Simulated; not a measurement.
According to PBEsol (plane waves, PAW), C in the diamond structure (Fd-3m) relaxes to a = 3.554 Å. C has 4 nearest neighbours from 1.54 Å (tetrahedral).

It is gapped at this level: 4.03 eV (indirect). The valence maximum lies at Γ and the conduction minimum on the Γ–X line, 73 % of the way from Γ (6 equivalent valleys). The screened hybrid HSE06 puts the gap at 5.31 eV. Electrons at the band edge weigh 0.29, 0.29, 1.6 mₑ (principal values).

The bulk modulus is 450 GPa. The relaxed-ion elastic constants in GPa are C11 = 1070, C12 = 140, C44 = 573. The elastic constants imply a Debye temperature near 2230 K. Perturbation theory gives ε∞ = 5.87.

Measured, for comparison: gap (eV) 5.48 [0 K or low temperature; as given in arXiv:1206.3780] against 4.03; HSE06 5.31; a (Å) 3.553 [static lattice; 0 K; as given in Daniel Mejia-Rodriguez, S. B. Trickey, Physical review. B. (2018), arXiv:1807.09216] against 3.554; B₀ (GPa) 455 [static lattice; 0 K; as given in Daniel Mejia-Rodriguez, S. B. Trickey, Physical review. B. (2018), arXiv:1807.09216] against 450. The calculation is for a static lattice.

The cell was relaxed with PBEsol under the symmetry of its start.

Potentials: the later of the program's two PAW sets.
